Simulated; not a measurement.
# SiH3O (doublet): PBE0, B3LYP, r2SCANh over a scan of the distance O1–H3 along a hydrogen transfer, cc-pVDZ, part 2 of 3

Gaussian basis; cc-pVDZ, all electrons in the functionals. Earlier steps stand in the parts before.

### 9 PBE0, 1.551 Å

in.yaml reads:

```yaml
crystal:
  periodic: [false, false, false]
  atoms:
    - {symbol: O, position_ang: [-1.944658, 0.011831, 0.000000]}
    - {symbol: H, position_ang: [-2.193967, 0.938406, 0.000000]}
    - {symbol: H, position_ang: [-0.393658, 0.011831, 0.000000]}
    - {symbol: Si, position_ang: [1.145342, 0.011831, 0.000000]}
    - {symbol: H, position_ang: [1.541777, -1.467683, 0.000000]}
basis:
  gaussian: {orbitals: cc-pVDZ}
magnetization: {spin_polarized: true, initial_magnetization: 1}
hamiltonian: {xc: {name: PBE0}}
output: {forces: true, orbitals: {seedname: orbitals}}
```

Run with:

```
dft run in.yaml --threads 1 --pin off --events-out ev --progress --plain --max-ram 2393MiB
```

Standard output, shortened:

```text
Functional definition: PBE0
  name "PBE0"
  cite "Adamo & Barone, J. Chem. Phys. 110, 6158 (1999) doi:10.1063/1.478522"
  cite "Perdew, Burke & Ernzerhof, Phys. Rev. Lett. 77, 3865 (1996) doi:10.1103/PhysRevLett.77.3865"
  parent pbe
[...]
443 factors; integrals over basis functions are off by at most 1.5e-3 eV
[...]
mean field -9963.11837949 eV, -366.1378472019 hartree, gradient 4.8e-7 eV, S^2 0.805093; 6 other end points of the search recorded, 0 dependent functions left out
[...]
WARN: the results are in doubt because the forces break the atoms' symmetry
[...]
Atom 1 at    -2.193967     0.938406     0.000000 Å, force     0.108263     0.903114    -0.010661 eV/Å
Atom 2 at    -0.393658     0.011831     0.000000 Å, force    -1.759810    -0.192910     0.075041 eV/Å
Atom 3 at     1.145342     0.011831     0.000000 Å, force     1.337816     0.566040    -0.030993 eV/Å
Atom 4 at     1.541777    -1.467683     0.000000 Å, force    -0.390331    -0.156862    -0.006676 eV/Å
Dipole moment:     0.259150     0.205392     0.002972 e Å
In doubt: the forces break the atoms' symmetry
```

Run time: 3 s. Hardware: 1 thread of Intel Xeon 6975P-C, shared host.

From the report: ⟨S²⟩ of the determinant 0.805 (pure doublet: 0.75). Mind the lines of doubt at the end of the log.

From 0.960 Å: +151.7 kJ/mol.

### 10 PBE0, 1.650 Å

in.yaml reads:

```yaml
crystal:
  periodic: [false, false, false]
  atoms:
    - {symbol: O, position_ang: [-1.946776, 0.011831, 0.000000]}
    - {symbol: H, position_ang: [-2.196085, 0.938406, 0.000000]}
    - {symbol: H, position_ang: [-0.296776, 0.011831, 0.000000]}
    - {symbol: Si, position_ang: [1.143224, 0.011831, 0.000000]}
    - {symbol: H, position_ang: [1.539658, -1.467683, 0.000000]}
basis:
  gaussian: {orbitals: cc-pVDZ}
magnetization: {spin_polarized: true, initial_magnetization: 1}
hamiltonian: {xc: {name: PBE0}}
output: {forces: true, orbitals: {seedname: orbitals}}
```

Launched as before.

Standard output, shortened:

```text
Functional definition: PBE0
  name "PBE0"
  cite "Adamo & Barone, J. Chem. Phys. 110, 6158 (1999) doi:10.1063/1.478522"
  cite "Perdew, Burke & Ernzerhof, Phys. Rev. Lett. 77, 3865 (1996) doi:10.1103/PhysRevLett.77.3865"
  parent pbe
[...]
443 factors; integrals over basis functions are off by at most 1.5e-3 eV
[...]
mean field -9962.90786769 eV, -366.1301110363 hartree, gradient 4.6e-6 eV, S^2 0.883681; 6 other end points of the search recorded, 0 dependent functions left out
[...]
WARN: the results are in doubt because the forces break the atoms' symmetry
[...]
Atom 1 at    -2.196085     0.938406     0.000000 Å, force     0.029857     0.947111    -0.016255 eV/Å
Atom 2 at    -0.296776     0.011831     0.000000 Å, force    -2.693627    -0.271712     0.107572 eV/Å
Atom 3 at     1.143224     0.011831     0.000000 Å, force     2.796989     0.556962    -0.047267 eV/Å
Atom 4 at     1.539658    -1.467683     0.000000 Å, force    -0.410837    -0.115035    -0.010180 eV/Å
Dipole moment:     0.142783     0.211024     0.004534 e Å
In doubt: the forces break the atoms' symmetry
```

Run time: 2.5 s. Hardware: 1 thread of Intel Xeon 6975P-C, shared host.

From the report: ⟨S²⟩ of the determinant 0.884 (pure doublet: 0.75). Mind the lines of doubt at the end of the log.

From 0.960 Å: +172.0 kJ/mol.

### 11 B3LYP, 0.892 Å

in.yaml reads:

```yaml
crystal:
  periodic: [false, false, false]
  atoms:
    - {symbol: O, position_ang: [-1.930558, 0.011831, 0.000000]}
    - {symbol: H, position_ang: [-2.179867, 0.938406, 0.000000]}
    - {symbol: H, position_ang: [-1.038558, 0.011831, 0.000000]}
    - {symbol: Si, position_ang: [1.159442, 0.011831, 0.000000]}
    - {symbol: H, position_ang: [1.555877, -1.467683, 0.000000]}
basis:
  gaussian: {orbitals: cc-pVDZ}
magnetization: {spin_polarized: true, initial_magnetization: 1}
hamiltonian: {xc: {name: B3LYP}}
```

Launched as before.

Standard output, shortened:

```text
Functional definition: B3LYP
  name "B3LYP"
  cite "Stephens, Devlin, Chabalowski & Frisch, J. Phys. Chem. 98, 11623 (1994) doi:10.1021/j100096a001"
  cite "Becke, Phys. Rev. A 38, 3098 (1988) doi:10.1103/PhysRevA.38.3098"
  cite "Lee, Yang & Parr, Phys. Rev. B 37, 785 (1988) doi:10.1103/PhysRevB.37.785"
  cite "Vosko, Wilk & Nusair, Can. J. Phys. 58, 1200 (1980) doi:10.1139/p80-159"
[...]
444 factors; integrals over basis functions are off by at most 1.5e-3 eV
[...]
mean field -9970.71836010 eV, -366.4171413382 hartree, gradient 4.4e-6 eV, S^2 0.754193; 5 other end points of the search recorded, 0 dependent functions left out
reference -9970.71855980 eV, -366.4171486769 hartree; 13, 12 occupied and 34, 35 virtual orbitals, 444 factors
Total energy: -9970.71855980 eV, -366.4171486769 hartree
```

Wall time 2.5 s (1 thread of Intel Xeon 6975P-C, shared host).

From the report: ⟨S²⟩ of the determinant 0.754 (pure doublet: 0.75).

### 12 B3LYP, 0.960 Å

in.yaml reads:

```yaml
crystal:
  periodic: [false, false, false]
  atoms:
    - {symbol: O, position_ang: [-1.932003, 0.011831, 0.000000]}
    - {symbol: H, position_ang: [-2.181312, 0.938406, 0.000000]}
    - {symbol: H, position_ang: [-0.972474, 0.011831, 0.000000]}
    - {symbol: Si, position_ang: [1.157997, 0.011831, 0.000000]}
    - {symbol: H, position_ang: [1.554432, -1.467683, 0.000000]}
basis:
  gaussian: {orbitals: cc-pVDZ}
magnetization: {spin_polarized: true, initial_magnetization: 1}
hamiltonian: {xc: {name: B3LYP}}
```

The command is unchanged.

Standard output, shortened:

```text
Functional definition: B3LYP
  name "B3LYP"
  cite "Stephens, Devlin, Chabalowski & Frisch, J. Phys. Chem. 98, 11623 (1994) doi:10.1021/j100096a001"
  cite "Becke, Phys. Rev. A 38, 3098 (1988) doi:10.1103/PhysRevA.38.3098"
  cite "Lee, Yang & Parr, Phys. Rev. B 37, 785 (1988) doi:10.1103/PhysRevB.37.785"
  cite "Vosko, Wilk & Nusair, Can. J. Phys. 58, 1200 (1980) doi:10.1139/p80-159"
[...]
445 factors; integrals over basis functions are off by at most 1.4e-3 eV
[...]
mean field -9970.89826407 eV, -366.4237526869 hartree, gradient 5.3e-6 eV, S^2 0.754298; 5 other end points of the search recorded, 0 dependent functions left out
reference -9970.89846447 eV, -366.4237600515 hartree; 13, 12 occupied and 34, 35 virtual orbitals, 445 factors
Total energy: -9970.89846447 eV, -366.4237600515 hartree
```

Run time: 2.2 s. Hardware: 1 thread of Intel Xeon 6975P-C, shared host.

From the report: ⟨S²⟩ of the determinant 0.754 (pure doublet: 0.75).

### 13 B3LYP, 1.058 Å

in.yaml reads:

```yaml
crystal:
  periodic: [false, false, false]
  atoms:
    - {symbol: O, position_ang: [-1.934110, 0.011831, 0.000000]}
    - {symbol: H, position_ang: [-2.183419, 0.938406, 0.000000]}
    - {symbol: H, position_ang: [-0.876110, 0.011831, 0.000000]}
    - {symbol: Si, position_ang: [1.155890, 0.011831, 0.000000]}
    - {symbol: H, position_ang: [1.552325, -1.467683, 0.000000]}
basis:
  gaussian: {orbitals: cc-pVDZ}
magnetization: {spin_polarized: true, initial_magnetization: 1}
hamiltonian: {xc: {name: B3LYP}}
```

Same command.

Standard output, shortened:

```text
Functional definition: B3LYP
  name "B3LYP"
  cite "Stephens, Devlin, Chabalowski & Frisch, J. Phys. Chem. 98, 11623 (1994) doi:10.1021/j100096a001"
  cite "Becke, Phys. Rev. A 38, 3098 (1988) doi:10.1103/PhysRevA.38.3098"
  cite "Lee, Yang & Parr, Phys. Rev. B 37, 785 (1988) doi:10.1103/PhysRevB.37.785"
  cite "Vosko, Wilk & Nusair, Can. J. Phys. 58, 1200 (1980) doi:10.1139/p80-159"
[...]
445 factors; integrals over basis functions are off by at most 1.5e-3 eV
[...]
mean field -9970.77842901 eV, -366.4193488298 hartree, gradient 2.3e-6 eV, S^2 0.754759; 5 other end points of the search recorded, 0 dependent functions left out
reference -9970.77863038 eV, -366.4193562300 hartree; 13, 12 occupied and 34, 35 virtual orbitals, 445 factors
Total energy: -9970.77863038 eV, -366.4193562300 hartree
```

Run time: 2.1 s. Hardware: 1 thread of Intel Xeon 6975P-C, shared host.

From the report: ⟨S²⟩ of the determinant 0.755 (pure doublet: 0.75).

From 0.960 Å: +11.6 kJ/mol.

### 14 B3LYP, 1.157 Å

in.yaml reads:

```yaml
crystal:
  periodic: [false, false, false]
  atoms:
    - {symbol: O, position_ang: [-1.936228, 0.011831, 0.000000]}
    - {symbol: H, position_ang: [-2.185537, 0.938406, 0.000000]}
    - {symbol: H, position_ang: [-0.779228, 0.011831, 0.000000]}
    - {symbol: Si, position_ang: [1.153772, 0.011831, 0.000000]}
    - {symbol: H, position_ang: [1.550207, -1.467683, 0.000000]}
basis:
  gaussian: {orbitals: cc-pVDZ}
magnetization: {spin_polarized: true, initial_magnetization: 1}
hamiltonian: {xc: {name: B3LYP}}
```

Same command.

Standard output, shortened:

```text
Functional definition: B3LYP
  name "B3LYP"
  cite "Stephens, Devlin, Chabalowski & Frisch, J. Phys. Chem. 98, 11623 (1994) doi:10.1021/j100096a001"
  cite "Becke, Phys. Rev. A 38, 3098 (1988) doi:10.1103/PhysRevA.38.3098"
  cite "Lee, Yang & Parr, Phys. Rev. B 37, 785 (1988) doi:10.1103/PhysRevB.37.785"
  cite "Vosko, Wilk & Nusair, Can. J. Phys. 58, 1200 (1980) doi:10.1139/p80-159"
[...]
445 factors; integrals over basis functions are off by at most 1.6e-3 eV
[...]
mean field -9970.45501735 eV, -366.4074636705 hartree, gradient 5.5e-6 eV, S^2 0.756101; 5 other end points of the search recorded, 0 dependent functions left out
reference -9970.45521947 eV, -366.4074710981 hartree; 13, 12 occupied and 34, 35 virtual orbitals, 445 factors
Total energy: -9970.45521947 eV, -366.4074710981 hartree
```

Run time: 1.9 s. Hardware: 1 thread of Intel Xeon 6975P-C, shared host.

From the report: ⟨S²⟩ of the determinant 0.756 (pure doublet: 0.75).

From 0.960 Å: +42.8 kJ/mol.

### 15 B3LYP, 1.255 Å

in.yaml reads:

```yaml
crystal:
  periodic: [false, false, false]
  atoms:
    - {symbol: O, position_ang: [-1.938325, 0.011831, 0.000000]}
    - {symbol: H, position_ang: [-2.187634, 0.938406, 0.000000]}
    - {symbol: H, position_ang: [-0.683325, 0.011831, 0.000000]}
    - {symbol: Si, position_ang: [1.151675, 0.011831, 0.000000]}
    - {symbol: H, position_ang: [1.548110, -1.467683, 0.000000]}
basis:
  gaussian: {orbitals: cc-pVDZ}
magnetization: {spin_polarized: true, initial_magnetization: 1}
hamiltonian: {xc: {name: B3LYP}}
```

The command is unchanged.

Standard output, shortened:

```text
Functional definition: B3LYP
  name "B3LYP"
  cite "Stephens, Devlin, Chabalowski & Frisch, J. Phys. Chem. 98, 11623 (1994) doi:10.1021/j100096a001"
  cite "Becke, Phys. Rev. A 38, 3098 (1988) doi:10.1103/PhysRevA.38.3098"
  cite "Lee, Yang & Parr, Phys. Rev. B 37, 785 (1988) doi:10.1103/PhysRevB.37.785"
  cite "Vosko, Wilk & Nusair, Can. J. Phys. 58, 1200 (1980) doi:10.1139/p80-159"
[...]
447 factors; integrals over basis functions are off by at most 1.4e-3 eV
[...]
mean field -9970.10473820 eV, -366.3945911491 hartree, gradient 5.1e-6 eV, S^2 0.758878; 2 other end points of the search recorded, 0 dependent functions left out
reference -9970.10494072 eV, -366.3945985914 hartree; 13, 12 occupied and 34, 35 virtual orbitals, 447 factors
Total energy: -9970.10494072 eV, -366.3945985914 hartree
```

Wall time 0.99 s (1 thread of Intel Xeon 6975P-C, shared host).

From the report: ⟨S²⟩ of the determinant 0.759 (pure doublet: 0.75).

From 0.960 Å: +76.6 kJ/mol.

### 16 B3LYP, 1.354 Å

in.yaml reads:

```yaml
crystal:
  periodic: [false, false, false]
  atoms:
    - {symbol: O, position_ang: [-1.940443, 0.011831, 0.000000]}
    - {symbol: H, position_ang: [-2.189752, 0.938406, 0.000000]}
    - {symbol: H, position_ang: [-0.586443, 0.011831, 0.000000]}
    - {symbol: Si, position_ang: [1.149557, 0.011831, 0.000000]}
    - {symbol: H, position_ang: [1.545992, -1.467683, 0.000000]}
basis:
  gaussian: {orbitals: cc-pVDZ}
magnetization: {spin_polarized: true, initial_magnetization: 1}
hamiltonian: {xc: {name: B3LYP}}
```

Same command.

Standard output, shortened:

```text
Functional definition: B3LYP
  name "B3LYP"
  cite "Stephens, Devlin, Chabalowski & Frisch, J. Phys. Chem. 98, 11623 (1994) doi:10.1021/j100096a001"
  cite "Becke, Phys. Rev. A 38, 3098 (1988) doi:10.1103/PhysRevA.38.3098"
  cite "Lee, Yang & Parr, Phys. Rev. B 37, 785 (1988) doi:10.1103/PhysRevB.37.785"
  cite "Vosko, Wilk & Nusair, Can. J. Phys. 58, 1200 (1980) doi:10.1139/p80-159"
[...]
445 factors; integrals over basis functions are off by at most 1.4e-3 eV
[...]
mean field -9969.81470572 eV, -366.3839326520 hartree, gradient 1.5e-5 eV, S^2 0.762082; 3 other end points of the search recorded, 0 dependent functions left out
reference -9969.81490808 eV, -366.3839400888 hartree; 13, 12 occupied and 34, 35 virtual orbitals, 445 factors
Total energy: -9969.81490808 eV, -366.3839400888 hartree
```

Run time: 1.1 s. Hardware: 1 thread of Intel Xeon 6975P-C, shared host.

From the report: ⟨S²⟩ of the determinant 0.762 (pure doublet: 0.75).

From 0.960 Å: +104.5 kJ/mol.

### 17 B3LYP, 1.453 Å

in.yaml reads:

```yaml
crystal:
  periodic: [false, false, false]
  atoms:
    - {symbol: O, position_ang: [-1.942561, 0.011831, 0.000000]}
    - {symbol: H, position_ang: [-2.191870, 0.938406, 0.000000]}
    - {symbol: H, position_ang: [-0.489561, 0.011831, 0.000000]}
    - {symbol: Si, position_ang: [1.147439, 0.011831, 0.000000]}
    - {symbol: H, position_ang: [1.543873, -1.467683, 0.000000]}
basis:
  gaussian: {orbitals: cc-pVDZ}
magnetization: {spin_polarized: true, initial_magnetization: 1}
hamiltonian: {xc: {name: B3LYP}}
```

Launched as before.

Standard output, shortened:

```text
Functional definition: B3LYP
  name "B3LYP"
  cite "Stephens, Devlin, Chabalowski & Frisch, J. Phys. Chem. 98, 11623 (1994) doi:10.1021/j100096a001"
  cite "Becke, Phys. Rev. A 38, 3098 (1988) doi:10.1103/PhysRevA.38.3098"
  cite "Lee, Yang & Parr, Phys. Rev. B 37, 785 (1988) doi:10.1103/PhysRevB.37.785"
  cite "Vosko, Wilk & Nusair, Can. J. Phys. 58, 1200 (1980) doi:10.1139/p80-159"
[...]
445 factors; integrals over basis functions are off by at most 1.5e-3 eV
[...]
mean field -9969.61246064 eV, -366.3765002823 hartree, gradient 3.8e-6 eV, S^2 0.762618; 2 other end points of the search recorded, 0 dependent functions left out
reference -9969.61266224 eV, -366.3765076912 hartree; 13, 12 occupied and 34, 35 virtual orbitals, 445 factors
Total energy: -9969.61266224 eV, -366.3765076912 hartree
```

Wall time 1.1 s (1 thread of Intel Xeon 6975P-C, shared host).

From the report: ⟨S²⟩ of the determinant 0.763 (pure doublet: 0.75).

From 0.960 Å: +124.1 kJ/mol.

### 18 B3LYP, 1.551 Å

in.yaml reads:

```yaml
crystal:
  periodic: [false, false, false]
  atoms:
    - {symbol: O, position_ang: [-1.944658, 0.011831, 0.000000]}
    - {symbol: H, position_ang: [-2.193967, 0.938406, 0.000000]}
    - {symbol: H, position_ang: [-0.393658, 0.011831, 0.000000]}
    - {symbol: Si, position_ang: [1.145342, 0.011831, 0.000000]}
    - {symbol: H, position_ang: [1.541777, -1.467683, 0.000000]}
basis:
  gaussian: {orbitals: cc-pVDZ}
magnetization: {spin_polarized: true, initial_magnetization: 1}
hamiltonian: {xc: {name: B3LYP}}
```

Same command.

Standard output, shortened:

```text
Functional definition: B3LYP
  name "B3LYP"
  cite "Stephens, Devlin, Chabalowski & Frisch, J. Phys. Chem. 98, 11623 (1994) doi:10.1021/j100096a001"
  cite "Becke, Phys. Rev. A 38, 3098 (1988) doi:10.1103/PhysRevA.38.3098"
  cite "Lee, Yang & Parr, Phys. Rev. B 37, 785 (1988) doi:10.1103/PhysRevB.37.785"
  cite "Vosko, Wilk & Nusair, Can. J. Phys. 58, 1200 (1980) doi:10.1139/p80-159"
[...]
443 factors; integrals over basis functions are off by at most 1.5e-3 eV
[...]
mean field -9969.45379180 eV, -366.3706693102 hartree, gradient 1.1e-5 eV, S^2 0.760294; 2 other end points of the search recorded, 0 dependent functions left out
reference -9969.45399236 eV, -366.3706766806 hartree; 13, 12 occupied and 34, 35 virtual orbitals, 443 factors
Total energy: -9969.45399236 eV, -366.3706766806 hartree
```

Run time: 1.3 s. Hardware: 1 thread of Intel Xeon 6975P-C, shared host.

From the report: ⟨S²⟩ of the determinant 0.760 (pure doublet: 0.75).

From 0.960 Å: +139.4 kJ/mol.

[end of part 2 of 3]
